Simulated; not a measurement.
Bi$_{2}$Te$_{3}$ (R-3m): measured values beside static-lattice DFT from the program (plane waves, PAW), each functional on its own relaxed cell.

Basis and source of the measured values:
- a, c: temperature not stated; as given in Xin Luo, Michael B. Sullivan, Su Ying Quek, Physical Review B (2012), arXiv:1308.1523
- B₀: temperature not stated; sources disagree; as given in Cormac Toher, Corey Oses, Jose J. Plata et al., Physical Review Materials (2017), arXiv:1611.05714
- K_Hill: temperature not stated; as given in Cormac Toher, Corey Oses, Jose J. Plata et al., Physical Review Materials (2017), arXiv:1611.05714
- C11, C12, C13, C33, C44: temperature not stated; as given in arXiv:1811.08464
- ΔH_f: room temperature; 298 K; as given in Amanda Wang, Ryan Kingsbury, Matthew McDermott et al., Scientific Reports (2021), doi:10.1038/s41598-021-94550-5

```tsv
quantity	measured	PBE	PBE+D3(BJ)	r²SCAN
a (Å)	4.386	4.448	?	4.418
c (Å)	30.497	31.948	?	32.287
B₀ (GPa)	37.0	–	?	–
K_Hill (GPa)	37.0	–	?	–
C11 (GPa)	68.5	–	?	–
C12 (GPa)	21.8	–	?	–
C13 (GPa)	27.0	–	?	–
C33 (GPa)	47.7	–	?	–
C44 (GPa)	27.4	–	?	–
ΔH_f (eV/atom)	-0.16	-0.24	?	-0.27
```

Fill in the missing entries.


- a (Å), PBE+D3(BJ): 4.387
- c (Å), PBE+D3(BJ): 30.275
- B₀ (GPa), PBE+D3(BJ): 34.5
- K_Hill (GPa), PBE+D3(BJ): 38.0
- C11 (GPa), PBE+D3(BJ): 74.9
- C12 (GPa), PBE+D3(BJ): 18.3
- C13 (GPa), PBE+D3(BJ): 27.3
- C33 (GPa), PBE+D3(BJ): 49.4
- C44 (GPa), PBE+D3(BJ): 34.8
- ΔH_f (eV/atom), PBE+D3(BJ): -0.23

Where the basis is not the static lattice, differences also hold thermal and zero-point effects, which the calculations leave out.

Weakly bound layers, chains or molecules computed without a dispersion correction, so cells and soft constants are ill determined: Bi2Te3, R-3m (Bi on 6c, Te on 3a, Te on 6c) with PBE; Bi2Te3, R-3m (Bi on 6c, Te on 6c, Te on 3a) with r²SCAN. All cells were relaxed under the symmetry of their starts (and spin orders); stability against distortions was not tested throughout. Scalar-relativistic: spin–orbit coupling is off unless named, which matters more the heavier the elements.

Potentials: the later of the program's two PAW sets.

The program is a plane-wave DFT code.

Formation energies count from the lowest solids of the elements computed at the same level, not from gases.
